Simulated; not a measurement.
We consider rock-salt CaTe, described by PBE (plane waves, PAW).

Settings: plane-wave cutoff 520 eV, 10×10×10 k mesh, Fermi–Dirac smearing 0.01 eV, scalar-relativistic PAW data made under PBE.

Energies at three volumes about the minimum:

```csv
V (Å³/atom),E − E_lowest (meV/atom)
32.009,1.58
32.662,0.00
33.316,1.46
```

**Question.** Fit a parabola by hand: where is the minimum, what lattice constant follows, and what is the bulk modulus?

**Answer.** Slopes: (0.00 − 1.58)/(32.662 − 32.009) = -2.420 and (1.46 − 0.00)/(33.316 − 32.662) = 2.232 meV/Å³. Curvature E″ = 2 × (2.232 − (-2.420))/(33.316 − 32.009) = 7.119 meV/Å⁶. From the middle of the first interval, the slope vanishes at V0 = 32.3355 − (-2.420)/7.119 = 32.675 Å³/atom. B = V0 E″ = 32.675 × 7.119 meV/Å³ × 0.1602 GPa per meV/Å³ = 37.3 GPa. With 8 atoms in the cube, a = (8 × 32.675)^(1/3) = 6.394 Å. The full Birch–Murnaghan fit to all volumes gives V0 = 32.665 Å³/atom and B0 = 37.2 GPa.

Measured, for comparison: bulk modulus 41.8 GPa (temperature not stated, not corrected to a static lattice; as tabulated in Roshan et al. (2021), arXiv:2110.13857); lattice constant a 6.348 Å (room temperature, not corrected to a static lattice; as tabulated in Lucero et al. (2012), arXiv:1111.4515). Computed less measured: bulk modulus -11 % (against room or unstated temperature, where such soft solids are markedly softer).

The program is a first-principles code.
